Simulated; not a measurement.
System: rock-salt BaSe. Method: r²SCAN (plane waves, PAW).

Run with plane-wave cutoff 560 eV, 10×10×10 k mesh, Fermi–Dirac smearing 0.01 eV, scalar-relativistic PAW data made under PBE.

A third-order Birch–Murnaghan fit to the energies gives V0 = 36.712 Å³/atom, B0 = 38.7 GPa, B′ = 4.4.

| V (Å³/atom) | P (GPa) |
|---|---|
| 34.509 | ___ |
| 35.243 | ___ |
| 35.977 | 0.817 |
| 36.712 | 0.001 |
| 37.446 | -0.732 |
| 38.180 | ___ |
| 38.914 | ___ |

**Question.** Estimate the withheld pressures from this fit; the answers are the runs' own values.

**Answer.** 
- 34.509, P (GPa): 2.744
- 35.243, P (GPa): 1.728
- 38.180, P (GPa): -1.390
- 38.914, P (GPa): -1.980

The formula P = (3/2) B0 (x^(7/3) − x^(5/3)) [1 + (3/4)(B′ − 4)(x^(2/3) − 1)] with x = V0/V meets the computed pressures within 0.01 GPa when these rounded values are put in.

Measured, for comparison: equilibrium volume per atom 35.85 Å³/atom (room temperature, not corrected to a static lattice; as tabulated in Lucero et al. (2012), arXiv:1111.4515). Computed less measured: equilibrium volume per atom +2.4 %.

Spin–orbit coupling is not included.
